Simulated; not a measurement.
System: fluorite CdF₂. Method: PBEsol-D3(BJ) (plane waves, PAW).

Numerical settings: plane-wave cutoff 520 eV, 12×12×12 k mesh, Fermi–Dirac smearing 0.01 eV, scalar-relativistic PAW data made under PBE.

Cell (relaxed at this level):

```cif
data_Cd4F8
_chemical_formula_sum 'Cd4 F8'
_space_group_name_H-M_alt 'Fm-3m'
_space_group_IT_number 225
_space_group_name_Hall '-F 4 2 3'
_cell_length_a 5.35559
_cell_length_b 5.35559
_cell_length_c 5.35559
_cell_angle_alpha 90.000
_cell_angle_beta 90.000
_cell_angle_gamma 90.000
loop_
_atom_site_label
_atom_site_type_symbol
_atom_site_symmetry_multiplicity
_atom_site_Wyckoff_symbol
_atom_site_fract_x
_atom_site_fract_y
_atom_site_fract_z
_atom_site_occupancy
Cd1 Cd 4 a 0.00000 0.00000 0.00000 1
F1 F 8 c 0.25000 0.25000 0.25000 1
```
(The calculation used a cell of 3 atoms; values per cell refer to that cell.)

Question: Estimate the bulk modulus, band gap, smallest direct gap on the k points sampled and pressure derivative B′ of the bulk modulus that the calculation returns.

Answer: 
- bulk modulus: 113 GPa
- band gap: 3.00 eV
- smallest direct gap on the k points sampled: 3.46 eV
- pressure derivative B′ of the bulk modulus: 4.9

Measured, for comparison: band gap 7.8 eV (temperature not stated, no zero-point or thermal correction, indirect W–Γ; as tabulated in Cappellini et al. (2013), arXiv:1302.2571).

Spin–orbit coupling is not included.

Static lattice: no zero-point or thermal effects.
